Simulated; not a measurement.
# Property card for Fe

Fe:
```cif
data_Fe
_chemical_formula_sum 'Fe1'
_space_group_name_H-M_alt 'P 1'
_space_group_IT_number 1
_cell_length_a 2.47699
_cell_length_b 2.47699
_cell_length_c 2.47699
_cell_angle_alpha 109.471
_cell_angle_beta 109.471
_cell_angle_gamma 109.471
loop_
_space_group_symop_operation_xyz
  'x, y, z'
loop_
_atom_site_label
_atom_site_type_symbol
_atom_site_fract_x
_atom_site_fract_y
_atom_site_fract_z
_atom_site_occupancy
Fe1 Fe 0.00000 0.00000 0.00000 1
```
The run is spin-polarised; directions of the spins, atom by atom: ↑.

Space group Im-3m (No. 229), bcc (W type); conventional cell a = 2.860 Å, b = 2.860 Å, c = 2.860 Å, α = 90.00°, β = 90.00°, γ = 90.00°.

Method: the unnamed program at the r²SCAN+D4 level (PAW). The cell and atoms are relaxed at this level. Other levels are named where they apply.

**Cell and energy**

Volume per atom: 11.70 Å³
Density: 7.93 g/cm³

**Electronic structure**

- Electronic character: metallic (no gap)
- Density of states at the Fermi level: 0.73 states/eV per atom (mean over ±0.08 eV)

**Magnetism**

* **Magnetic order**: ferromagnetic
* **Net moment**: 2.65 μB per atom

**Mechanics**

Bulk modulus (Birch–Murnaghan fit): 178 GPa
Pressure derivative B′: 3.0
Elastic constants (relaxed ions, GPa): C11 = 221, C12 = 152, C44 = 99.5
Mechanical stability: stable (all eigenvalues of C positive)
Hill bulk and shear moduli: 175 and 65.2 GPa
Young's modulus: 174 GPa
Poisson's ratio: 0.33
Debye temperature from the elastic constants: 422 K

Measured values beside these (the calculation is for a static lattice, so differences also hold thermal and zero-point effects unless the basis says static lattice):

```tsv
quantity	measured	r²SCAN+D4	basis and source
a (Å)	2.853	2.860	static lattice; 0 K; static lattice: zero-point anharmonic expansion removed; as given in Daniel Mejia-Rodriguez, S. B. Trickey, Physical review. B. (2018), arXiv:1807.09216
B₀ (GPa)	174	178	static lattice; 0 K; corrected for temperature and zero-point phonon effects; as given in H. Levämäki, M. P. J. Punkkinen, K. Kokko et al., Physical Review B (2014), arXiv:1402.3671
C11 (GPa)	243	221	0 K or low temperature; 4 K; as given in Xianwei Sha, R. E. Cohen, Physical Review B (2006), arXiv:cond-mat/0612308
C12 (GPa)	138	152	0 K or low temperature; 4 K; as given in Xianwei Sha, R. E. Cohen, Physical Review B (2006), arXiv:cond-mat/0612308
C44 (GPa)	122	99.5	0 K or low temperature; 4 K; as given in Xianwei Sha, R. E. Cohen, Physical Review B (2006), arXiv:cond-mat/0612308
```

Symmetry was held in the r²SCAN+D4 relaxation. Spin order of the final state: ferromagnetic, chosen from 3 collinear starts compared on coarse meshes (ties went to the first, and starts can fall back to one state), not a proven ground state. Textbook magnetic order: ferromagnetic. Other orbital occupations within this spin state were not tried. For itinerant 3d metals, meta-GGAs of the SCAN family and hybrids are commonly reported to give too large moments. The pairwise dispersion correction was not fitted to metals. As this level gives no gap, shear constants depend on the k-mesh and smearing (Fermi–Dirac, 0.1 eV here).

Potentials: the earlier of the program's two PAW sets. The files were generated under PBE; for other functionals the program regenerates the frozen cores, and for LDA and PBEsol the local potential too.
